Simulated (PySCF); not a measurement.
# SO: bond curves at several levels of theory

What are the lowest state that PBE0 finds, the bond length, vibrational wavenumber and bond energy of SO, and how much do these hang on the method?

Program: PySCF 2.14.0. Level of theory: S 6-311G(d,p), O 6-311G(d,p), no relativity. These are calculated values, not measurements.

## Step 1: Set-up

Settings of the job:

```
atoms                         : S, O
charge                        : 0
basis                         : S 6-311G(d,p), O 6-311G(d,p)
Hamiltonian                   : no relativity
basis functions               : 44
electrons treated             : 24
masses in u                   : 31.9721, 15.9949
levels                        : PBE0, PBE, r²SCAN, BLYP, BP86, r²SCAN0, LC-ωPBE, HF, MP2, SCS-MP2, CCSD, CCSD(T)
grid                          : 80 radial by 434 angular points
occupations                   : held fixed by the projection of orbital angular momentum
dissociation limit            : S + O, each in its ground configuration
starting distance in angstrom : 1.585
values of 2S to try           : 0, 2, 4
```

On the command line:

```sh
> OMP_NUM_THREADS=1 python dia.py task.json out
```

After this run come: PBE0 along the bond; Higher solutions at PBE0; PBE (GGA); r²SCAN (meta-GGA); BLYP (GGA); BP86 (GGA); r²SCAN0 (hybrid meta-GGA); LC-ωPBE (range-separated hybrid); UHF; MP2 and coupled cluster.

Before running it: what results should come out? Wanted: for each run, Re; ωe; De; μ.

As calculated:

Lowest PBE0 solution found, without spin–orbit coupling: ³Σ⁻ (triplet), unpaired electrons π ↑↑. State 2 has its PBE0 minimum 0.33 eV higher, as a spin-mixed determinant (⟨S²⟩ = 1.01), so this is no gap between pure states. State 3 has its PBE0 minimum 1.35 eV higher. The other levels ran on the lowest alone.

```tsv
level	Re (Å)	ωe (cm⁻¹)	De (eV)	μ (D)
UHF	1.461	1310	1.72	-2.00
UHF-MP2	1.514	1091	4.71	n/a
UHF-SCS-MP2	1.501	1144	4.34	n/a
UHF-CCSD	1.501	1144	4.10	n/a
UHF-CCSD(T)	1.511	1101	4.35	n/a
PBE	1.529	1059	5.61	-1.57
BLYP	1.540	1020	5.38	-1.61
BP86	1.531	1052	5.58	-1.61
r²SCAN	1.512	1109	5.22	-1.63
PBE0	1.500	1156	4.93	-1.70
r²SCAN0	1.492	1183	4.66	-1.74
LC-ωPBE	1.487	1223	4.84	-1.83
measured	1.481087	1149.22	n/a	n/a
```

De is counted to S + O in their ground configurations. A positive dipole means S(−)O(+).

Measured values: Huber and Herzberg, Constants of Diatomic Molecules, 1979.

Differences from the measured constants:

```tsv
level	Re (mÅ)	ωe (%)
UHF	-20	+14.0
UHF-MP2	+33	-5.1
UHF-SCS-MP2	+20	-0.4
UHF-CCSD	+20	-0.4
UHF-CCSD(T)	+30	-4.2
PBE	+48	-7.9
BLYP	+59	-11.2
BP86	+50	-8.5
r²SCAN	+31	-3.5
PBE0	+19	+0.5
r²SCAN0	+10	+3.0
LC-ωPBE	+6	+6.5
```

**Reading.** Judged by the measured constants: best bond length LC-ωPBE (+6 mÅ), worst BLYP (+59 mÅ); best wavenumber UHF-SCS-MP2 and UHF-CCSD (-0.4 %), worst UHF (+14.0 %). Hartree–Fock falls on the short and stiff side, its usual fault. PBE gives a bond that is too long and too soft, as GGAs tend to. In a basis this small the correlated methods are far from their limit, so the ranking is that of method and basis together. Among the levels with a De in the table, it runs from 1.72 eV (UHF) to 5.61 eV (PBE).

Correlated steps freeze 6 core orbitals. T1 is 0.017 near the minimum (highest on the curve 0.065), which may point to more than one leading configuration. At UHF the stretched side of the curve climbs above De, by a hump or because the determinant held fixed goes to a higher limit.

**Sources of the measured values.**

From Huber and Herzberg, Constants of Diatomic Molecules, 1979, for the gas: bond length Re 1.48109 Å; harmonic wavenumber ωe 1149.22 cm⁻¹.
